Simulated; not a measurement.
# Si2C (triplet): B2PLYP, RPA-PBE over vertical spin and charge gaps, cc-pVTZ

Aim: run Si2C (triplet) with these functionals over vertical spin and charge gaps, and hold them against the top wave-function level at the same points.

Computed with an electronic-structure code, Gaussian basis. Level: cc-pVTZ, all electrons in the functionals, frozen cores in the correlation of double hybrids and RPA.

To be run: B2PLYP, RPA-PBE, at charge 0, triplet; charge 0, singlet; charge 0, quintet; charge 1, doublet; charge 1, quartet.

4 further runs of the same task are left out: 4 set aside as unsound or not needed.

### 1 What is computed

The geometry is a PBE0/def2-TZVP stationary point (not a proven minimum).

3 atoms, charge 0, spin multiplicity 3.

Atoms are counted from 1 here; the program's logs count them from 0.

Bond lengths: C1–Si2 1.825 Å, C1–Si3 1.757 Å, Si2–Si3 2.287 Å. Angles: Si2–C1–Si3 79.3°, C1–Si2–Si3 49.0°, C1–Si3–Si2 51.6°.

Coordinates:

```
C     0.0000   -1.1343   -0.0586
Si    0.0000    0.2274    1.1558
Si    0.0000    0.2577   -1.1308
```

No dispersion term is added.

The geometry shown and the zero of energy belong to the point charge 0, triplet. The yardstick, UCCSD(T), and other wave-function levels (R restricted, U unrestricted, valence and pair active spaces) come from earlier runs.

### 2 B2PLYP, charge 0, triplet

File in.yaml:

```yaml
crystal:
  periodic: [false, false, false]
  atoms:
    - {symbol: C, position_ang: [0.000000, -1.134324, -0.058627]}
    - {symbol: Si, position_ang: [0.000000, 0.227422, 1.155842]}
    - {symbol: Si, position_ang: [0.000000, 0.257669, -1.130771]}
basis:
  gaussian: {orbitals: cc-pVTZ}
magnetization: {spin_polarized: true, initial_magnetization: 2}
hamiltonian: {xc: {name: B2PLYP}}
correlation: {electrons: outside_noble_gas}
```

Command:

```console
> dft run in.yaml --threads 2 --pin off --events-out ev --progress --plain --max-ram 16896MiB --backend cuda --devices 0, --max-vram 18GiB
```

Standard output:

```text
Functional definition: B2PLYP
  name "B2PLYP"
  cite "Grimme, J. Chem. Phys. 124, 034108 (2006) doi:10.1063/1.2148954"
  cite "Becke, Phys. Rev. A 38, 3098 (1988) doi:10.1103/PhysRevA.38.3098"
  cite "Lee, Yang & Parr, Phys. Rev. B 37, 785 (1988) doi:10.1103/PhysRevB.37.785"
  parameter a = 0.53
  parameter c = 0.27
  exchange = (1 - a)*b88_x + a*exact_x
  correlation = (1 - c)*lyp_c + c*(mp2_os + mp2_ss)
601 factors; integrals over basis functions are off by at most 1.2e-3 eV
mean field evaluation 1: about -16769.7743 eV, gradient 3.5e1 eV
mean field evaluation 2: about -16769.9955 eV, gradient 3.5e1 eV
mean field evaluation 4: about -16776.6703 eV, gradient 5.7e0 eV
mean field evaluation 8: about -16776.9841 eV, gradient 8.9e-1 eV
mean field evaluation 16: about -16777.0347 eV, gradient 1.1e-1 eV
mean field evaluation 32: about -16777.0435 eV, gradient 2.0e-3 eV
mean field evaluation 64: about -16776.8866 eV, gradient 1.3e0 eV
mean field -16777.04348161 eV, -616.5449760606 hartree, gradient 1.6e-6 eV, S^2 2.028487; 5 other end points of the search recorded, 0 dependent functions left out
11 core orbitals not correlated: weight in the atoms' cores, before any rotation towards them, 1.000 or more for the frozen orbitals, at most 0.000 for the correlated occupied ones
reference -16777.04359357 eV, -616.5449801752 hartree; 7, 5 occupied and 80, 82 virtual orbitals, 601 factors
second order -11.73562876 eV of doubles, -0.00000000 eV of singles
Total energy: -16780.21221334 eV, -616.6614248038 hartree
```

Run time: 10 s. Hardware: 1 × H100 (card shared with other runs) with 2 threads of AMD EPYC 7R13, shared host; peak host memory 0.79 GiB.

From the report: ⟨S²⟩ of the determinant 2.028 (pure triplet: 2.00).

### 3 B2PLYP, charge 0, singlet

in.yaml, as its differences from that of step 2:

```diff
@@ -8,3 +8,3 @@
   gaussian: {orbitals: cc-pVTZ}
-magnetization: {spin_polarized: true, initial_magnetization: 2}
+magnetization: {spin_polarized: true, initial_magnetization: 0}
 hamiltonian: {xc: {name: B2PLYP}}
```

Command:

```console
> dft run in.yaml --threads 1 --pin off --events-out ev --progress --plain --max-ram 2816MiB --backend cpu
```

Standard output:

```text
Functional definition: B2PLYP
  name "B2PLYP"
  cite "Grimme, J. Chem. Phys. 124, 034108 (2006) doi:10.1063/1.2148954"
  cite "Becke, Phys. Rev. A 38, 3098 (1988) doi:10.1103/PhysRevA.38.3098"
  cite "Lee, Yang & Parr, Phys. Rev. B 37, 785 (1988) doi:10.1103/PhysRevB.37.785"
  parameter a = 0.53
  parameter c = 0.27
  exchange = (1 - a)*b88_x + a*exact_x
  correlation = (1 - c)*lyp_c + c*(mp2_os + mp2_ss)
601 factors; integrals over basis functions are off by at most 1.2e-3 eV
mean field evaluation 1: about -16769.4997 eV, gradient 3.9e1 eV
mean field evaluation 2: about -16769.6929 eV, gradient 3.9e1 eV
mean field evaluation 4: about -16777.3298 eV, gradient 9.5e0 eV
mean field evaluation 8: about -16777.9575 eV, gradient 5.0e-1 eV
mean field evaluation 16: about -16777.9609 eV, gradient 1.6e-3 eV
mean field evaluation 32: about -16777.9930 eV, gradient 4.4e-3 eV
mean field evaluation 64: about -16777.0523 eV, gradient 4.1e0 eV
mean field evaluation 96: about -16777.9503 eV, gradient 7.3e-2 eV
mean field -16777.99305019 eV, -616.5798720625 hartree, gradient 2.6e-6 eV, S^2 0.280556; 9 other end points of the search recorded, 0 dependent functions left out
11 core orbitals not correlated: weight in the atoms' cores, before any rotation towards them, 1.000 or more for the frozen orbitals, at most 0.000 for the correlated occupied ones
reference -16777.99316348 eV, -616.5798762257 hartree; 6, 6 occupied and 81, 81 virtual orbitals, 601 factors
second order -12.08264060 eV of doubles, -0.00000000 eV of singles
Total energy: -16781.25547644 eV, -616.6997640158 hartree
```

Wall time 17 s (1 thread of AMD EPYC 7R13, shared host); peak memory 0.25 GiB.

From the report: ⟨S²⟩ of the determinant 0.281 (pure singlet: 0.00).

From charge 0, triplet: -100.7 kJ/mol.

### 4 B2PLYP, charge 0, quintet

in.yaml, as its differences from that of step 3:

```diff
@@ -8,3 +8,3 @@
   gaussian: {orbitals: cc-pVTZ}
-magnetization: {spin_polarized: true, initial_magnetization: 0}
+magnetization: {spin_polarized: true, initial_magnetization: 4}
 hamiltonian: {xc: {name: B2PLYP}}
```

Command:

```console
> dft run in.yaml --threads 2 --pin off --events-out ev --progress --plain --max-ram 16896MiB --backend cuda --devices 0, --max-vram 18GiB
```

Standard output:

```text
Functional definition: B2PLYP
  name "B2PLYP"
  cite "Grimme, J. Chem. Phys. 124, 034108 (2006) doi:10.1063/1.2148954"
  cite "Becke, Phys. Rev. A 38, 3098 (1988) doi:10.1103/PhysRevA.38.3098"
  cite "Lee, Yang & Parr, Phys. Rev. B 37, 785 (1988) doi:10.1103/PhysRevB.37.785"
  parameter a = 0.53
  parameter c = 0.27
  exchange = (1 - a)*b88_x + a*exact_x
  correlation = (1 - c)*lyp_c + c*(mp2_os + mp2_ss)
601 factors; integrals over basis functions are off by at most 1.2e-3 eV
mean field evaluation 1: about -16768.3505 eV, gradient 3.1e1 eV
mean field evaluation 2: about -16768.5917 eV, gradient 3.1e1 eV
mean field evaluation 4: about -16773.8667 eV, gradient 6.7e0 eV
mean field evaluation 8: about -16774.4787 eV, gradient 8.8e-1 eV
mean field evaluation 16: about -16774.5204 eV, gradient 4.2e-2 eV
mean field evaluation 32: about -16774.5208 eV, gradient 4.0e-5 eV
mean field evaluation 64: about -16774.5112 eV, gradient 9.3e-1 eV
mean field -16774.52077637 eV, -616.4522683532 hartree, gradient 6.9e-6 eV, S^2 6.071822; 7 other end points of the search recorded, 0 dependent functions left out
11 core orbitals not correlated: weight in the atoms' cores, before any rotation towards them, 1.000 or more for the frozen orbitals, at most 0.000 for the correlated occupied ones
reference -16774.52089526 eV, -616.4522727220 hartree; 8, 4 occupied and 79, 83 virtual orbitals, 601 factors
second order -10.51483581 eV of doubles, -0.00000000 eV of singles
Total energy: -16777.35990092 eV, -616.5566042559 hartree
```

Wall time 7 s (1 × H100 (card shared with other runs) with 2 threads of AMD EPYC 7R13, shared host); peak host memory 0.8 GiB.

From the report: ⟨S²⟩ of the determinant 6.072 (pure quintet: 6.00).

From charge 0, triplet: +275.2 kJ/mol.

### 5 B2PLYP, charge 1, doublet

in.yaml, as its differences from that of step 4:

```diff
@@ -8,3 +8,4 @@
   gaussian: {orbitals: cc-pVTZ}
-magnetization: {spin_polarized: true, initial_magnetization: 4}
+total_charge: 1
+magnetization: {spin_polarized: true, initial_magnetization: 1}
 hamiltonian: {xc: {name: B2PLYP}}
```

Same command.

Standard output:

```text
Functional definition: B2PLYP
  name "B2PLYP"
  cite "Grimme, J. Chem. Phys. 124, 034108 (2006) doi:10.1063/1.2148954"
  cite "Becke, Phys. Rev. A 38, 3098 (1988) doi:10.1103/PhysRevA.38.3098"
  cite "Lee, Yang & Parr, Phys. Rev. B 37, 785 (1988) doi:10.1103/PhysRevB.37.785"
  parameter a = 0.53
  parameter c = 0.27
  exchange = (1 - a)*b88_x + a*exact_x
  correlation = (1 - c)*lyp_c + c*(mp2_os + mp2_ss)
601 factors; integrals over basis functions are off by at most 1.2e-3 eV
mean field evaluation 1: about -16750.5962 eV, gradient 5.8e1 eV
mean field evaluation 2: about -16750.8327 eV, gradient 5.8e1 eV
mean field evaluation 4: about -16766.2692 eV, gradient 2.1e1 eV
mean field evaluation 8: about -16769.3248 eV, gradient 9.1e-1 eV
mean field evaluation 16: about -16769.4783 eV, gradient 1.2e0 eV
mean field evaluation 32: about -16769.3301 eV, gradient 3.3e-1 eV
mean field evaluation 64: about -16769.3575 eV, gradient 7.3e-1 eV
mean field evaluation 96: about -16769.3570 eV, gradient 4.4e-1 eV
mean field evaluation 128: about -16763.1323 eV, gradient 2.9e0 eV
mean field -16769.50503294 eV, -616.2679431818 hartree, gradient 2.7e-6 eV, S^2 1.227465; 7 other end points of the search recorded, 0 dependent functions left out
11 core orbitals not correlated: weight in the atoms' cores, before any rotation towards them, 1.000 or more for the frozen orbitals, at most 0.000 for the correlated occupied ones
reference -16769.50515945 eV, -616.2679478308 hartree; 6, 5 occupied and 81, 82 virtual orbitals, 601 factors
second order -10.71719219 eV of doubles, -0.00000000 eV of singles
Total energy: -16772.39880134 eV, -616.3742872089 hartree
```

Run time: 5.5 s. Hardware: 1 × H100 (card shared with other runs) with 2 threads of AMD EPYC 7R13, shared host; peak host memory 0.81 GiB.

From the report: ⟨S²⟩ of the determinant 1.227 (pure doublet: 0.75).

From charge 0, triplet: +753.9 kJ/mol.

### 6 B2PLYP, charge 1, quartet

in.yaml, as its differences from that of step 5:

```diff
@@ -9,3 +9,3 @@
 total_charge: 1
-magnetization: {spin_polarized: true, initial_magnetization: 1}
+magnetization: {spin_polarized: true, initial_magnetization: 3}
 hamiltonian: {xc: {name: B2PLYP}}
```

Same command.

Standard output:

```text
Functional definition: B2PLYP
  name "B2PLYP"
  cite "Grimme, J. Chem. Phys. 124, 034108 (2006) doi:10.1063/1.2148954"
  cite "Becke, Phys. Rev. A 38, 3098 (1988) doi:10.1103/PhysRevA.38.3098"
  cite "Lee, Yang & Parr, Phys. Rev. B 37, 785 (1988) doi:10.1103/PhysRevB.37.785"
  parameter a = 0.53
  parameter c = 0.27
  exchange = (1 - a)*b88_x + a*exact_x
  correlation = (1 - c)*lyp_c + c*(mp2_os + mp2_ss)
601 factors; integrals over basis functions are off by at most 1.2e-3 eV
mean field evaluation 1: about -16755.3209 eV, gradient 4.8e1 eV
mean field evaluation 2: about -16755.5903 eV, gradient 4.8e1 eV
mean field evaluation 4: about -16766.1919 eV, gradient 1.8e1 eV
mean field evaluation 8: about -16768.6202 eV, gradient 8.0e-1 eV
mean field evaluation 16: about -16768.6511 eV, gradient 9.3e-3 eV
mean field evaluation 32: about -16768.6405 eV, gradient 8.2e-1 eV
mean field evaluation 64: about -16762.0170 eV, gradient 2.6e0 eV
mean field evaluation 96: about -16768.4131 eV, gradient 3.8e0 eV
mean field -16768.65109304 eV, -616.2365614694 hartree, gradient 7.7e-6 eV, S^2 3.782934; 6 other end points of the search recorded, 0 dependent functions left out
11 core orbitals not correlated: weight in the atoms' cores, before any rotation towards them, 1.000 or more for the frozen orbitals, at most 0.000 for the correlated occupied ones
reference -16768.65121847 eV, -616.2365660787 hartree; 7, 4 occupied and 80, 83 virtual orbitals, 601 factors
second order -10.09682104 eV of doubles, -0.00000000 eV of singles
Total energy: -16771.37736015 eV, -616.3367499377 hartree
```

It took 5 s on 1 × H100 (card shared with other runs) with 2 threads of AMD EPYC 7R13, shared host; peak host memory 0.8 GiB.

From the report: ⟨S²⟩ of the determinant 3.783 (pure quartet: 3.75).

From charge 0, triplet: +852.4 kJ/mol.

(Part 1 of 2 ends here.)
